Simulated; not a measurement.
**Data sheet: CeO2 (DFT)**

CeO2:
```
CELL_PARAMETERS angstrom
      0.00000     2.67933     2.67933
      2.67933     0.00000     2.67933
      2.67933     2.67933     0.00000
ATOMIC_POSITIONS crystal
  Ce 0.00000 0.00000 0.00000
  O  0.25000 0.25000 0.25000
  O  0.75000 0.75000 0.75000
```

Space group Fm-3m (No. 225), fluorite; conventional cell a = 5.3587 Å, b = 5.3587 Å, c = 5.3587 Å, α = 90.00°, β = 90.00°, γ = 90.00°.

Method: LDA (plane waves, PAW). The cell and atoms are relaxed at this level. Other levels are named where they apply.

Cell and energy:

- Volume per atom = 12.82 Å³
- Density = 7.43 g/cm³
- Formation energy from the elements (no fitted shifts) = -3.58 eV/atom

Electronic structure:

Band gap: 2.02 eV (indirect)
Valence-band maximum: on the K–Γ line, 28 % of the way from K
Conduction-band minimum: at L (4 equivalent valleys)
Smallest direct gap on the standard path: 2.12 eV
Electron effective mass: 1.2, 10, 10 mₑ (principal values)
Hole effective mass: 1.1, 1.2, 1.9 mₑ (principal values)

Mechanics:

- Bulk modulus (Birch–Murnaghan fit) = 206 GPa
- Pressure derivative B′ = 4.4
- Elastic constants (relaxed ions, GPa) = C11 = 377, C12 = 121, C44 = 67.9
- Mechanical stability = stable (all eigenvalues of C positive)
- Hill bulk and shear moduli = 206 and 87.9 GPa
- Young's modulus = 231 GPa
- Poisson's ratio = 0.31
- Debye temperature from the elastic constants = 490 K

Dielectric response:

- Electronic dielectric constant ε∞ (DFPT): 7.72
- Static dielectric constant ε0 (ions relaxed, cell fixed): 26.7
- Born charges (a third of the trace): Ce +5.77, O -2.88 e

Phonons:

- Highest zone-centre frequency (without LO–TO term) = 447 cm⁻¹
- Zone-centre stability = no imaginary mode at Γ
- Dynamical stability on the path = stable (no imaginary branch)
- Zero-point energy = 57.7 meV/atom
- Vibrational entropy at 300 K = 20.6 J/(K·mol of atoms)

Measured values beside these (the calculation is for a static lattice, so differences also hold thermal and zero-point effects unless the basis says static lattice):

| quantity | measured | LDA | basis and source |
|---|---|---|---|
| a (Å) | 5.391 | 5.359 | 0 K or low temperature; 0 K; extrapolated to 0 K; as given in arXiv:2411.06536 |
| B₀ (GPa) | 220 | 206 | room temperature; as given in High Pressure Brillouin Spectroscopy and X-ray Diffraction of Cerium Dioxide, PMC8269805 |
| ε∞ | 5.31 | 7.72 | temperature not stated; as given in Toward a consistent prediction of defect chemistry in CeO2 (PMC9835833) |
| C11 (GPa) | 403 | 377 | temperature not stated; as given in Atomistic and experimental study on thermal conductivity of bulk and porous cerium dioxide (PMC6474893) |
| C12 (GPa) | 105 | 121 | temperature not stated; as given in Atomistic and experimental study on thermal conductivity of bulk and porous cerium dioxide (PMC6474893) |
| C44 (GPa) | 60.0 | 67.9 | temperature not stated; as given in Atomistic and experimental study on thermal conductivity of bulk and porous cerium dioxide (PMC6474893) |
| ΔH_f (eV/atom) | -3.76 | -3.58 | room temperature; 298 K; as given in CRC Handbook of Chemistry and Physics, Standard Thermodynamic Properties of Chemical Substances |

The LDA relaxation kept the symmetry of its start. No spin polarisation was allowed. The 4f shell is in the valence. No Hubbard U is applied. The references are the lowest solids computed at this level, not always the standard phases (solids in place of the gases). Scalar-relativistic: spin–orbit coupling is off unless named, which matters more the heavier the elements.

Potentials: the later of the program's two PAW sets.
